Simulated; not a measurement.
A calculation on 1T (CdI2-type) HfSe2 returned lattice constant a 3.770 Å, lattice parameter c 6.830 Å, formation enthalpy -1.543 eV/atom.

For reference: lattice constant a 3.748 Å (measured, temperature not stated, not corrected to a static lattice; as tabulated in Björkman (2014), arXiv:1406.2436); lattice parameter c 6.153 Å (measured, temperature not stated, zero-point anharmonic expansion removed (computed with revB86b-DF2); no thermal correction; as tabulated in Björkman (2014), arXiv:1406.2436).

Which level of theory produced these numbers?
(A) r²SCAN-D4
(B) PBE0
(C) r²SCAN+rVV10
(D) rVV10

B, PBE0

The others give: r²SCAN-D4 3.760 Å, 6.299 Å, -1.552 eV/atom; r²SCAN+rVV10 3.751 Å, 6.207 Å, -1.546 eV/atom; rVV10 3.794 Å, 6.200 Å, -1.279 eV/atom.

Unless a cell is named, each level is at its own relaxed cell (PBE0 28.02, r²SCAN-D4 25.71, r²SCAN+rVV10 25.22, rVV10 25.77 Å³/atom).

Caveats: the cell comes from a level without a dispersion term, which matters for the spacing of layers, chains or molecules (PBE0). The program's density-functional and Hartree–Fock values are scalar-relativistic unless marked +SOC, with PAW data made under PBE.
